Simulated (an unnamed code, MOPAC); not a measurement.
Bond separation energy, enthalpy at 298 K: 12 cases among organics with nitrogen, in kcal/mol, species as SMILES. Each species reacts with one-heavy-atom hydrides (CH4, NH3, H2O and the like) so that every bond between heavy atoms ends in the simplest two-heavy-atom molecule with that bond. Conventions: frozen cores in correlated levels; PM7 with its own dispersion and hydrogen-bond terms; 6-31G* and kin with 6d, 5d where marked; no spin-orbit coupling; dispersion terms only where a functional's name holds one; non-relativistic. Ab initio and DFT rows: single points at B3LYP-D3(BJ) geometries (unnamed code), with unscaled harmonic terms from B3LYP/6-31G* (unnamed code) at its own minima. Semi-empirical rows: MOPAC heats of formation at their own minima for 298 K. The Hartree-Fock reference of C=CC#N is unstable towards a lower, spin-broken solution.

Measured values: Active Thermochemical Tables 1.112 (ions: stationary electron), as tabulated in the package chemicals; Active Thermochemical Tables 1.112 (ions: stationary electron), as tabulated in the package chemicals; CRC Handbook, as tabulated in the package chemicals; Active Thermochemical Tables 1.112 (ions: stationary electron), as tabulated in the package chemicals; G2/97 table in ASE (Curtiss et al.); they hold spin-orbit and core effects, anharmonicity and other conformers. 

| species | atoms | measured | error of PM7 (MOPAC) | error of PBE/STO-3G (unnamed code) | error of B3LYP/6-31G** (unnamed code) | error of MP2/STO-3G (unnamed code) | error of PBE/def2-TZVPD (unnamed code) | error of B3LYP-D3(BJ)/def2-TZVPD (unnamed code + dftd3) |
|---|---|---|---|---|---|---|---|---|
| NC=O | 6 | 33.1 | -3.6 | -2.5 | 1.1 | -14.5 | 1.9 | 0.4 |
| CC#N | 6 | 10.7 | -2.9 | 0.8 | 2.0 | -1.5 | 2.2 | 1.6 |
| C(=C)C#N | 7 | 15.9 | -5.3 | 2.8 | 1.6 | -0.7 | 1.1 | 0.3 |
| C1CN1 | 8 | -13.7 | -10.6 | -14.3 | -2.5 | -14.2 | 0.7 | -2.0 |
| C=CCC#N | 10 | 18.7 | -5.8 | -1.9 | -1.1 | -3.4 | -0.9 | -1.1 |
| CCN | 10 | 4.1 | 0.0 | -0.7 | 0.0 | -0.9 | -0.2 | 0.0 |
| [nH]1cccc1 [1H-pyrrole] | 10 | 51.4 | -13.3 | 9.9 | 0.1 | 5.9 | 3.5 | -0.8 |
| N(C)C [N-methylmethanamine] | 10 | 4.7 | -3.1 | -3.0 | -1.4 | -2.4 | -0.8 | -0.5 |
| NC1CC1 | 11 | -12.2 | -8.5 | -18.7 | -1.9 | -20.1 | 0.6 | -1.3 |
| CN(C)C | 13 | 12.5 | -8.1 | -8.5 | -4.5 | -6.5 | -2.6 | -1.7 |
| NC1CCC1 | 14 | -5.9 | -3.5 | -8.6 | -4.6 | -8.5 | -2.7 | -3.9 |
| CC(C)CN | 16 | 12.0 | -7.5 | -6.7 | -4.5 | -5.8 | -4.0 | -2.4 |

```tsv
level	cases	mean signed error	mean absolute error	median absolute error	largest absolute error
PM7 (MOPAC)	12	-6.02	6.02	5.55	13.3
PBE/STO-3G (unnamed code)	12	-4.28	6.53	4.85	18.7
B3LYP/6-31G** (unnamed code)	12	-1.31	2.11	1.75	4.6
MP2/STO-3G (unnamed code)	12	-6.05	7.03	5.85	20.1
PBE/def2-TZVPD (unnamed code)	12	-0.10	1.77	1.50	4.0
B3LYP-D3(BJ)/def2-TZVPD (unnamed code + dftd3)	12	-0.95	1.33	1.20	3.9
```

PM7 lies above in 0 of 12 cases and within 2 kcal/mol in 1; mean signed error -6.02 kcal/mol, mean absolute 6.02 kcal/mol (5.58 over the 8 cases of up to 10 atoms, 6.90 over the larger). These figures hold for the species listed.

How the rows were picked: cases drawn at random among the computed members of the class that have a tabulated value. The batch they came from held 13 cases of this property in the class: 12 with a tabulated value, 0 with clean coupled cluster alone, 1 with neither, which enter no statistics. The levels are drawn from those run on every case listed, the commonest habits more often. No case is left out for the size of its miss. Left out are saddle points of the reference geometry, anions that the best level run finds unbound, excited spin states, species near biochemistry, 298 K rows of species without real B3LYP wavenumbers, cases with under five habitual levels, runs that failed or that the program found above a lower state of the same kind, table entries that another table contradicts, and a share of species set aside by lot.
